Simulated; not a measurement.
System: hcp Zn. Method: LDA (plane waves, PAW).

Run with plane-wave cutoff 500 eV, 5×5×5 k mesh, Fermi–Dirac smearing 0.1 eV, cell of 36 sites, scalar-relativistic PAW data made under PBE.

**Question.** What does this level give for the vacancy formation energy and vacancy formation energy before relaxation?

**Answer.** 
vacancy formation energy: 0.36 eV
vacancy formation energy before relaxation: 0.56 eV

Measured, for comparison: vacancy formation energy 0.54 eV (not corrected to a static lattice, monovacancy; as tabulated in Garrity and Choudhary (2023), arXiv:2112.11585). Computed (rounded) less measured: vacancy formation energy -0.18 eV.

Note: energies are extrapolated to zero smearing, and mesh and cell size move such values by some hundredths of an eV or more.

Cost on a shared machine: very roughly 14 core-minutes.
